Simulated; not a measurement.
**SiCl (doublet): inputs that go wrong at distance Si1–Cl2 = 3.338 Å**

3 inputs are run for SiCl (doublet) as typed; the log has to tell whether the result can be used and what must change.

Computed with an electronic-structure code, Gaussian basis. Level: the settings change from run to run.

33 further runs of the same task are left out: 2 for a known fault of the program, 28 that didn't finish, 3 set aside as unsound or not needed. Runs told in other sessions of the task aren't counted.

### Step 1. What is computed

The geometry derives from a PBE0/def2-TZVP stationary point (not a proven minimum). One bond is set to the value named and the two fragments are kept rigid.

2 atoms, charge 0, spin multiplicity 2.

Atoms are counted from 1 here; the program's logs count them from 0.

No contacts short enough for the rule that draws bonds.

### Step 2. Try 1

in.yaml reads:

```yaml
crystal:
  periodic: [false, false, false]
  atoms:
    - {symbol: Si, position_ang: [0.000000, 0.000000, 0.000000]}
    - {symbol: Cl, position_ang: [0.000000, 0.000000, 3.338000]}
basis:
  gaussian: {orbitals: 6-31G}
magnetization: {spin_polarized: false, initial_magnetization: 1}
correlation: {method: ccsd_t, electrons: valence}
symmetry: c1
output: {forces: true}
```

Run with:

```
dft run in.yaml --threads 1 --pin off --events-out ev --progress --plain --max-ram 2393MiB
```

What it wrote:

```text
Error: YAML parse error: error: line 10 column 1: unknown field `symmetry`, expected one of crystal, accuracy, basis, kpoints, hamiltonian, magnetization, projection, total_charge, correlation, batch, efield, external_charges, scf, relax, neb, saddle, md, ramp, phonons, dielectric, real_time, elastic, magnetic_configurations, gw, evaluate, workflow, output, checkpoint, execution
  --> <input>:10:1
   |
 8 | magnetization: {spin_polarized: false, initial_magnetization: 1}
 9 | correlation: {method: ccsd_t, electrons: valence}
10 | symmetry: c1
   | ^ unknown field `symmetry`, expected one of crystal, accuracy, basis, kpoints, hamiltonian, magnetization, projection, total_charge, correlation, batch, efield, external_charges, scf, relax, neb, saddle, md, ramp, phonons, dielectric, real_time, elastic, magnetic_configurations, gw, evaluate, workflow, output, checkpoint, execution
11 | output: {forces: true}
   |
```

Run time: 0.03 s. Hardware: 1 thread of AMD EPYC 9R45, shared host.

**Diagnosis.** The run was refused. The input holds a key that the program doesn't read here. Cure: remove it or spell it as the reference does.

### Step 3. Try 2

in.yaml reads:

```yaml
crystal:
  periodic: [false, false, false]
  atoms:
    - {symbol: Si, position_ang: [0.000000, 0.000000, 0.000000]}
    - {symbol: Cl, position_ang: [0.000000, 0.000000, 3.338000]}
basis:
  gaussian: {orbitals: "6-31G*"}
correlation: {method: sc_nevpt2, electrons: all, active_space: {window: {electrons: 3, orbitals: 3}}}
magnetization: {spin_polarized: true, initial_magnetization: 1}
```

The command is unchanged.

What it wrote:

```text
Error: invalid value for `correlation.active_space`: it starts from restricted Hartree–Fock orbitals; set hamiltonian.xc: hf without magnetization.spin_polarized
```

Wall time 0.03 s (1 thread of AMD EPYC 9R45, shared host).

What is wrong: The run was refused. An active space is asked on unrestricted orbitals. Cure: drop spin_polarized: true.

### Step 4. Try 3

in.yaml reads:

```yaml
crystal:
  periodic: [false, false, false]
  atoms:
    - {symbol: Si, position_ang: [0.000000, 0.000000, 0.000000]}
    - {symbol: Cl, position_ang: [0.000000, 0.000000, 3.338000]}
basis:
  gaussian: {orbitals: 6-31G}
magnetization: {spin_polarized: false, initial_magnetization: 1}
correlation: {method: sc_nevpt2, electrons: valence, active_space: {window: {electrons: 3, orbitals: 3}, states: [{multiplicity: 2, irrep: T2g, weights: [1]}]}}
accuracy: high
```

Launched as before.

What it wrote:

```text
Functional definition: HF
  name "HF"
  cite "Fock, Z. Phys. 61, 126 (1930) doi:10.1007/BF01340294"
  parent pbe
  exchange = exact_x
  correlation = 0
490 factors; integrals over basis functions are off by at most 3.3e-9 eV
mean field evaluation 1: about -20359.3701 eV, gradient 1.9e1 eV
mean field evaluation 2: about -20359.3863 eV, gradient 1.9e1 eV
mean field evaluation 4: about -20361.0256 eV, gradient 8.0e0 eV
mean field evaluation 8: about -20361.4655 eV, gradient 7.0e-1 eV
mean field evaluation 16: about -20361.4721 eV, gradient 1.2e-6 eV
mean field evaluation 32: about -20359.6993 eV, gradient 3.9e0 eV
mean field evaluation 64: about -20361.4721 eV, gradient 7.0e-5 eV
mean field evaluation 96: about -20361.4706 eV, gradient 3.2e-1 eV
mean field evaluation 128: about -20361.4537 eV, gradient 9.5e-1 eV
mean field evaluation 160: about -20359.6447 eV, gradient 8.9e0 eV
mean field evaluation 192: about -20360.9946 eV, gradient 1.2e0 eV
mean field -20361.47205085 eV, -748.2702963672 hartree, gradient 3.2e-8 eV, S^2 0.750000; 13 other end points of the search recorded, 0 dependent functions left out
reference -20361.47205085 eV, -748.2702963672 hartree; 16, 15 occupied and 10, 11 virtual orbitals, 490 factors
Error: the irrep T2g is not accepted for these orbitals, which take A1, B1, B2, A2, or 1 to 4
```

Wall time 0.45 s (1 thread of AMD EPYC 9R45, shared host).

Diagnosis: The run stopped with an error. The symmetry label isn't among those of the (sub)group in which the program labels its orbitals. Cure: name an irrep that the log lists.

### Step 5. How the runs ended

```csv
try,level,ended,cause,time
1,CCSD(T) on ROHF/6-31G,refused,the input holds a key that the program doesn't read here,0.03 s
2,"NEVPT2(3,3)/6-31G*",refused,an active space is asked on unrestricted orbitals,0.03 s
3,"NEVPT2(3,3)/6-31G",stopped by an error,the symmetry label isn't among those of the (sub)group in which the program labels its orbitals,0.45 s
```

2 refused, 1 stopped by an error.
